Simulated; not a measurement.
Cubic perovskite BaSnO3: LDA at its full settings (plane-wave cutoff 520 eV, 8×8×8 k mesh, Fermi–Dirac smearing 0.01 eV, scalar-relativistic PAW data made under PBE) and at cheaper ones, in a cell of 5 atoms with Γ-centred meshes.

| level and setting | lattice parameter a (Å) | bulk modulus B0 (GPa) |
|---|---|---|
| LDA | 4.083 | 166 |
| LDA (Γ point alone) | 4.071 | 185 |
| LDA (2×2×2 k mesh) | 4.083 | 172 |
| LDA (4×4×4 k mesh) | 4.083 | 166 |

Largest shifts from the full settings: lattice constant a -0.29 % (LDA (Γ point alone)), against a difference of -0.80 % of the full result from the reference 4.116 Å (measured, temperature not stated, no zero-point or thermal correction; as tabulated in Lee et al. (2017), arXiv:1707.09778); bulk modulus from 166 to 185 GPa (LDA (Γ point alone)).

Caveats: the cell was held cubic and only its volume was varied, so distortions were not tested. The program's density-functional and Hartree–Fock values are scalar-relativistic unless marked +SOC, with PAW data made under PBE.

Run with cheap settings on purpose, which may leave them unconverged: LDA (2×2×2 k mesh), LDA (4×4×4 k mesh), LDA (Γ point alone).

The program is an electronic-structure code.
